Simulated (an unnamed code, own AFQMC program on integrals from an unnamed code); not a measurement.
# AlNH (doublet): AFQMC on the coupled-cluster ladder, cc-pVDZ

How near does AFQMC come to the top of the ladder for AlNH (doublet)?


To be run: PBE (unrestricted); r2SCAN (unrestricted); PBE0 (unrestricted); B3LYP (unrestricted); wB97M-V (unrestricted); B2PLYP (unrestricted); CCSD(T) on ROHF; CCSDT(Q) on ROHF; CCSDTQ on ROHF; Phaseless AFQMC, CISD trial on ROHF; Phaseless AFQMC, single-determinant trial on ROHF; Free-projection AFQMC, CISD trial on ROHF; Free-projection AFQMC, CISD trial on ROHF; CCSD(T) on UHF; CCSDT(Q) on UHF; CCSDTQ on UHF; CCSD(T) on UHF; CCSD(T) on UHF; PBE (unrestricted); r2SCAN (unrestricted); PBE0 (unrestricted); B3LYP (unrestricted); wB97M-V (unrestricted); B2PLYP (unrestricted); Phaseless AFQMC, CISD trial on UHF; Phaseless AFQMC, single-determinant trial on UHF; Free-projection AFQMC, CISD trial on UHF; Free-projection AFQMC, CISD trial on UHF.

4 further runs of the same task are left out: 4 that didn't finish. Runs told in other sessions of the task aren't counted.

### Step 1. The system

The geometry is a PBE0/def2-TZVP stationary point (not a proven minimum).

3 atoms, charge 0, spin multiplicity 2.

Atoms are counted from 1 here; the program's logs count them from 0.

Bond lengths: Al1–N2 1.737 Å, N2–H3 1.016 Å. Angles: Al1–N2–H3 130.8°.

Coordinates:

| atom | x (Å) | y (Å) | z (Å) |
| --- | --- | --- | --- |
| Al1 | 0.00000 | 0.03268 | 0.63653 |
| N2 | 0.00000 | -0.10666 | -1.09530 |
| H3 | 0.00000 | 0.60749 | -1.81839 |

### Step 2. PBE (unrestricted)

Input file in.yaml:

```yaml
crystal:
  periodic: [false, false, false]
  atoms:
    - {symbol: Al, position_ang: [0.000000, 0.032676, 0.636525]}
    - {symbol: N, position_ang: [0.000000, -0.106661, -1.095305]}
    - {symbol: H, position_ang: [0.000000, 0.607486, -1.818390]}
basis:
  gaussian: {orbitals: cc-pVDZ}
magnetization: {spin_polarized: true, initial_magnetization: 1}
hamiltonian: {xc: {name: PBE}}
output: {orbitals: {seedname: orbitals}}
```

Run with:

```console
$ dft run in.yaml --threads 1 --pin off --events-out ev --progress --plain --max-ram 5632MiB --backend cpu
```

Standard output, shortened:

```text
Functional definition: PBE
  name "PBE"
  cite "Perdew, Burke & Ernzerhof, Phys. Rev. Lett. 77, 3865 (1996) doi:10.1103/PhysRevLett.77.3865"
  parent pbe
[...]
362 factors; integrals over basis functions are off by at most 1.2e-3 eV
[...]
mean field -8095.68967032 eV, -297.5111079286 hartree, gradient 4.0e-6 eV, S^2 0.767896; 4 other end points of the search recorded, 0 dependent functions left out
reference -8095.68969922 eV, -297.5111089909 hartree; 11, 10 occupied and 26, 27 virtual orbitals, 362 factors
Total energy: -8095.68969922 eV, -297.5111089909 hartree
```

Run time: 1.1 s. Hardware: 1 thread of AMD EPYC 7R13 (Zen 3), shared host; peak memory 1.6 GiB.

From the report: ⟨S²⟩ of the determinant 0.768 (pure doublet: 0.75).

### Step 3. r2SCAN (unrestricted)

Changes to in.yaml since step 2:

```diff
@@ -9,3 +9,2 @@
 magnetization: {spin_polarized: true, initial_magnetization: 1}
-hamiltonian: {xc: {name: PBE}}
-output: {orbitals: {seedname: orbitals}}
+hamiltonian: {xc: {name: r2SCAN}}
```

Launched as before.

Standard output, shortened:

```text
Functional definition: r2SCAN
  name "r2SCAN"
  cite "Furness, Kaplan, Ning, Perdew & Sun, J. Phys. Chem. Lett. 11, 8208 (2020) doi:10.1021/acs.jpclett.0c02405"
  cite "Furness, Kaplan, Ning, Perdew & Sun, J. Phys. Chem. Lett. 11, 9248 (2020) doi:10.1021/acs.jpclett.0c03077"
  parent r2scan
[...]
362 factors; integrals over basis functions are off by at most 1.2e-3 eV
[...]
mean field -8099.54000755 eV, -297.6526052121 hartree, gradient 2.5e-6 eV, S^2 0.805201; 4 other end points of the search recorded, 0 dependent functions left out
reference -8099.54001964 eV, -297.6526056562 hartree; 11, 10 occupied and 26, 27 virtual orbitals, 362 factors
Total energy: -8099.54001964 eV, -297.6526056562 hartree
```

Run time: 2.4 s. Hardware: 1 thread of AMD EPYC 7R13 (Zen 3), shared host; peak memory 1.6 GiB.

From the report: ⟨S²⟩ of the determinant 0.805 (pure doublet: 0.75).

### Step 4. PBE0 (unrestricted)

Changes to in.yaml since step 3:

```diff
@@ -9,2 +9,3 @@
 magnetization: {spin_polarized: true, initial_magnetization: 1}
-hamiltonian: {xc: {name: r2SCAN}}
+hamiltonian: {xc: {name: PBE0}}
+output: {orbitals: {seedname: orbitals}}
```

Same command.

Standard output, shortened:

```text
Functional definition: PBE0
  name "PBE0"
  cite "Adamo & Barone, J. Chem. Phys. 110, 6158 (1999) doi:10.1063/1.478522"
  cite "Perdew, Burke & Ernzerhof, Phys. Rev. Lett. 77, 3865 (1996) doi:10.1103/PhysRevLett.77.3865"
  parent pbe
[...]
362 factors; integrals over basis functions are off by at most 1.2e-3 eV
[...]
mean field -8096.18924383 eV, -297.5294669164 hartree, gradient 7.3e-6 eV, S^2 0.797080; 3 other end points of the search recorded, 0 dependent functions left out
reference -8096.18926568 eV, -297.5294677195 hartree; 11, 10 occupied and 26, 27 virtual orbitals, 362 factors
Total energy: -8096.18926568 eV, -297.5294677195 hartree
```

Wall time 1.3 s (1 thread of AMD EPYC 7R13 (Zen 3), shared host); peak memory 1.6 GiB.

From the report: ⟨S²⟩ of the determinant 0.797 (pure doublet: 0.75).

### Step 5. B3LYP (unrestricted)

Changes to in.yaml since step 4:

```diff
@@ -9,3 +9,2 @@
 magnetization: {spin_polarized: true, initial_magnetization: 1}
-hamiltonian: {xc: {name: PBE0}}
-output: {orbitals: {seedname: orbitals}}
+hamiltonian: {xc: {name: B3LYP}}
```

The command is unchanged.

Standard output, shortened:

```text
Functional definition: B3LYP
  name "B3LYP"
  cite "Stephens, Devlin, Chabalowski & Frisch, J. Phys. Chem. 98, 11623 (1994) doi:10.1021/j100096a001"
  cite "Becke, Phys. Rev. A 38, 3098 (1988) doi:10.1103/PhysRevA.38.3098"
  cite "Lee, Yang & Parr, Phys. Rev. B 37, 785 (1988) doi:10.1103/PhysRevB.37.785"
  cite "Vosko, Wilk & Nusair, Can. J. Phys. 58, 1200 (1980) doi:10.1139/p80-159"
[...]
362 factors; integrals over basis functions are off by at most 1.2e-3 eV
[...]
mean field -8101.70629452 eV, -297.7322147899 hartree, gradient 7.3e-6 eV, S^2 0.779740; 1 other end points of the search recorded, 0 dependent functions left out
reference -8101.70647210 eV, -297.7322213157 hartree; 11, 10 occupied and 26, 27 virtual orbitals, 362 factors
Total energy: -8101.70647210 eV, -297.7322213157 hartree
```

It took 1.1 s on 1 thread of AMD EPYC 7R13 (Zen 3), shared host; peak memory 1.6 GiB.

From the report: ⟨S²⟩ of the determinant 0.780 (pure doublet: 0.75).

### Step 6. wB97M-V (unrestricted)

Changes to in.yaml since step 5:

```diff
@@ -9,2 +9,3 @@
 magnetization: {spin_polarized: true, initial_magnetization: 1}
-hamiltonian: {xc: {name: B3LYP}}
+hamiltonian: {xc: {name: wB97M-V}}
+output: {orbitals: {seedname: orbitals}}
```

Launched as before.

Standard output, shortened:

```text
Functional definition: wB97M-V
  name "wB97M-V"
  cite "Mardirossian & Head-Gordon, J. Chem. Phys. 144, 214110 (2016) doi:10.1063/1.4952647"
  cite "Becke, J. Chem. Phys. 107, 8554 (1997) doi:10.1063/1.475007"
  cite "Vydrov & Van Voorhis, J. Chem. Phys. 133, 244103 (2010) doi:10.1063/1.3521275"
  # Of w^i u^j: cxij and so on, Table III.
[...]
  gx(w, u) = 1 - cx + cx01*u + cx10*w
[...]
362 factors; integrals over basis functions are off by at most 1.2e-3 eV
116 factors; integrals over basis functions are off by at most 2.0e-5 eV
[...]
mean field -8100.13085489 eV, -297.6743184514 hartree, gradient 3.0e-6 eV, S^2 0.771818; 3 other end points of the search recorded, 0 dependent functions left out
reference -8100.13088910 eV, -297.6743197084 hartree; 11, 10 occupied and 26, 27 virtual orbitals, 362 factors
Total energy: -8100.13088910 eV, -297.6743197084 hartree
```

Wall time 4.4 s (1 thread of AMD EPYC 7R13 (Zen 3), shared host); peak memory 1.6 GiB.

From the report: ⟨S²⟩ of the determinant 0.772 (pure doublet: 0.75).

### Step 7. B2PLYP (unrestricted)

Changes to in.yaml since step 6:

```diff
@@ -9,3 +9,3 @@
 magnetization: {spin_polarized: true, initial_magnetization: 1}
-hamiltonian: {xc: {name: wB97M-V}}
-output: {orbitals: {seedname: orbitals}}
+hamiltonian: {xc: {name: B2PLYP}}
+correlation: {electrons: outside_noble_gas}
```

Launched as before.

Standard output, shortened:

```text
Functional definition: B2PLYP
  name "B2PLYP"
  cite "Grimme, J. Chem. Phys. 124, 034108 (2006) doi:10.1063/1.2148954"
  cite "Becke, Phys. Rev. A 38, 3098 (1988) doi:10.1103/PhysRevA.38.3098"
  cite "Lee, Yang & Parr, Phys. Rev. B 37, 785 (1988) doi:10.1103/PhysRevB.37.785"
[...]
362 factors; integrals over basis functions are off by at most 1.2e-3 eV
[...]
mean field -8094.58182830 eV, -297.4703954853 hartree, gradient 9.8e-6 eV, S^2 0.821253; 5 other end points of the search recorded, 0 dependent functions left out
6 core orbitals not correlated: weight in the atoms' cores, before any rotation towards them, 1.000 or more for the frozen orbitals, at most 0.000 for the correlated occupied ones
reference -8094.58194114 eV, -297.4703996322 hartree; 5, 4 occupied and 26, 27 virtual orbitals, 362 factors
second order -6.56656280 eV of doubles, -0.00000000 eV of singles
Total energy: -8096.35491309 eV, -297.5355551497 hartree
```

Run time: 3.3 s. Hardware: 1 thread of AMD EPYC 7R13 (Zen 3), shared host; peak memory 1.6 GiB.

From the report: ⟨S²⟩ of the determinant 0.821 (pure doublet: 0.75).

### Step 8. CCSD(T) on ROHF

Changes to in.yaml since step 7:

```diff
@@ -8,4 +8,3 @@
   gaussian: {orbitals: cc-pVDZ}
-magnetization: {spin_polarized: true, initial_magnetization: 1}
-hamiltonian: {xc: {name: B2PLYP}}
-correlation: {electrons: outside_noble_gas}
+magnetization: {spin_polarized: false, initial_magnetization: 1}
+correlation: {method: ccsd_t, electrons: outside_noble_gas, hamiltonian_folder: ham}
```

Run with:

```console
$ dft run in.yaml --threads 1 --pin off --events-out ev --progress --plain --max-ram 16896MiB --backend cuda --devices 0, --max-vram 18GiB
```

Standard output, shortened:

```text
Functional definition: HF
  name "HF"
  cite "Fock, Z. Phys. 61, 126 (1930) doi:10.1007/BF01340294"
  parent pbe
[...]
362 factors; integrals over basis functions are off by at most 1.2e-3 eV
[...]
mean field -8078.95821437 eV, -296.8962382635 hartree, gradient 9.3e-7 eV, S^2 0.750000; 13 other end points of the search recorded, 0 dependent functions left out
[...]
6 core orbitals not correlated: weight in the atoms' cores, before any rotation towards them, 1.000 or more for the frozen orbitals, at most 0.000 for the correlated occupied ones
reference -8078.80695628 eV, -296.8906796312 hartree; 5, 4 occupied and 26, 27 virtual orbitals, 362 factors
second order -5.01467496 eV of doubles, -0.07967322 eV of singles
cycle   1  -6.02899562 eV  change    1.4e-6 eV  update   2.5e-6
perturbative correction -0.20718404 eV, -0.0076138732 hartree
Total energy: -8085.04313594 eV, -297.1198550069 hartree
```

Wall time 15 s (1 × NVIDIA H100 80GB HBM3 with 1 thread of AMD EPYC 7R13 (Zen 3), shared host); peak host memory 1.6 GiB.

From the report: correlation -6.2362 eV; T1 0.095; largest double amplitude 0.09.

This run also writes the integrals to the folder ham.

### Step 9. CCSDT(Q) on ROHF

Changes to in.yaml since step 8:

```diff
@@ -9,2 +9,2 @@
 magnetization: {spin_polarized: false, initial_magnetization: 1}
-correlation: {method: ccsd_t, electrons: outside_noble_gas, hamiltonian_folder: ham}
+correlation: {method: ccsdt_q, electrons: outside_noble_gas}
```

Same command.

Standard output, shortened:

```text
Functional definition: HF
  name "HF"
  cite "Fock, Z. Phys. 61, 126 (1930) doi:10.1007/BF01340294"
  parent pbe
[...]
685 factors; integrals over basis functions are off by at most 1.2e-7 eV
[...]
mean field -8078.95829388 eV, -296.8962411855 hartree, gradient 9.3e-7 eV, S^2 0.750000; 13 other end points of the search recorded, 0 dependent functions left out
[...]
reference -8078.80703512 eV, -296.8906825288 hartree; 5, 4 occupied and 26, 27 virtual orbitals, 685 factors
second order -5.01469729 eV of doubles, -0.07967315 eV of singles
cycle   1  -5.54865922 eV  change   -4.5e-1 eV  update   1.0e-1
[...]
cycle  24  -6.30060758 eV  change   -7.3e-7 eV  update   9.6e-7
perturbative correction -0.03208485 eV, -0.0011790966 hartree
Total energy: -8085.13972756 eV, -297.1234046833 hartree
```

It took 18 s on 1 × NVIDIA H100 80GB HBM3 with 1 thread of AMD EPYC 7R13 (Zen 3), shared host; peak host memory 1.6 GiB.

From the report: correlation -6.3327 eV; T1 0.113; largest double amplitude 0.12.

### Step 10. CCSDTQ on ROHF

Changes to in.yaml since step 9:

```diff
@@ -9,2 +9,2 @@
 magnetization: {spin_polarized: false, initial_magnetization: 1}
-correlation: {method: ccsdt_q, electrons: outside_noble_gas}
+correlation: {method: ccsdtq, electrons: outside_noble_gas}
```

Launched as before.

Standard output, shortened:

```text
Functional definition: HF
  name "HF"
  cite "Fock, Z. Phys. 61, 126 (1930) doi:10.1007/BF01340294"
  parent pbe
[...]
685 factors; integrals over basis functions are off by at most 1.2e-7 eV
[...]
mean field -8078.95829388 eV, -296.8962411855 hartree, gradient 9.3e-7 eV, S^2 0.750000; 13 other end points of the search recorded, 0 dependent functions left out
[...]
6 core orbitals not correlated: weight in the atoms' cores, before any rotation towards them, 1.000 or more for the frozen orbitals, at most 0.000 for the correlated occupied ones
reference -8078.80703512 eV, -296.8906825288 hartree; 5, 4 occupied and 26, 27 virtual orbitals, 685 factors
second order -5.01469729 eV of doubles, -0.07967315 eV of singles
cycle   1  -5.54865922 eV  change   -4.5e-1 eV  update   1.0e-1
[...]
cycle  30  -6.32574043 eV  change    1.9e-7 eV  update   1.9e-7
Total energy: -8085.13277555 eV, -297.1231492018 hartree
```

Run time: 61 s. Hardware: 1 × NVIDIA H100 80GB HBM3 with 1 thread of AMD EPYC 7R13 (Zen 3), shared host; peak host memory 1.6 GiB.

From the report: correlation -6.3257 eV; T1 0.116; largest double amplitude 0.12.

### Step 11. Phaseless AFQMC, CISD trial on ROHF

It reads the integrals that the CCSD(T) run on this determinant wrote.

Run with:

```console
$ afqmc ham --method phaseless --trial cisd --walkers 4000 --populations 20 --least-time 60 --time-step 0.005 --steps-per-block 50 --equilibration-blocks 28 --max-blocks 4000 --target-error 0.00018 --factor-cut 1e-05 --start spin_pure --seed 9743 --release-times 0.24,0.51,0.99,1.62,2.4 --release-step 0.03 --release-every 3 --taylor-order 6
```

Standard output:

```text
orbitals 31  electrons 5 4  factors 227 of 362
reference energy -296.89067963 Eh
CCSD correlation -0.22156144 Eh in 17 cycles, weight of the determinant in the CISD state 0.7440
energy of the start -297.112236 Eh
 block  time / (1/Eh)  mean weight  energy / Eh
     1     0.250  0.9999  -297.110148
     2     0.500  0.9999  -297.111834
     3     0.750  1.0002  -297.113911
     4     1.000  1.0000  -297.115260
     5     1.250  1.0001  -297.116020
     6     1.500  0.9999  -297.117574
     7     1.750  0.9998  -297.117933
     8     2.000  1.0001  -297.117883
     9     2.250  1.0001  -297.118101
    10     2.500  0.9996  -297.119015
    11     2.750  1.0001  -297.118546
    13     3.250  0.9997  -297.118905
    15     3.750  0.9999  -297.118864
    17     4.250  0.9999  -297.119428
    19     4.750  1.0000  -297.120185
    21     5.250  1.0000  -297.118719
    23     5.750  0.9999  -297.118545
    25     6.250  1.0002  -297.120247
    27     6.750  0.9999  -297.119427
    29     7.250  0.9997  -297.119574
    31     7.750  1.0000  -297.119746
    33     8.250  0.9999  -297.119925
    35     8.750  1.0000  -297.120755
    37     9.250  0.9999  -297.120267
    39     9.750  1.0000  -297.120455
    41    10.250  0.9998  -297.120184
    43    10.750  1.0001  -297.121075
    45    11.250  1.0001  -297.120514
    47    11.750  0.9997  -297.120140
    49    12.250  1.0000  -297.119432
    51    12.750  1.0002  -297.120620
    53    13.250  1.0002  -297.119627
    55    13.750  0.9999  -297.119800
    57    14.250  0.9998  -297.119679
    59    14.750  1.0006  -297.119364
    61    15.250  0.9998  -297.122109
    63    15.750  1.0000  -297.120415
    65    16.250  1.0000  -297.120007
    67    16.750  0.9997  -297.120488
    69    17.250  0.9998  -297.121121
    71    17.750  1.0000  -297.122064
    73    18.250  1.0001  -297.121754
    75    18.750  1.0002  -297.121873
    77    19.250  1.0001  -297.120429
    79    19.750  1.0001  -297.120362
    81    20.250  0.9997  -297.122135
    83    20.750  1.0000  -297.121433
    85    21.250  0.9995  -297.123648
    87    21.750  0.9999  -297.121310
    89    22.250  1.0000  -297.121999
    91    22.750  1.0002  -297.120315
    93    23.250  1.0000  -297.119946
    95    23.750  0.9999  -297.118855
    97    24.250  1.0001  -297.120970
error from the spread of 20 populations
released: time / (1/Eh)  energy / Eh  error  mean overlap
  0.24  -297.120783  0.000205  0.9998
  0.51  -297.121440  0.000183  0.9978
  0.99  -297.121572  0.000226  0.9961
  1.62  -297.121694  0.000213  0.9964
  2.40  -297.121773  0.000276  0.9940
energy -297.120680 +/- 0.000171 Eh
```

Energy -8085.0656 ± 0.0046 eV. Caveats: constraint bias not in the error.

(Continued in part 2 of 3.)
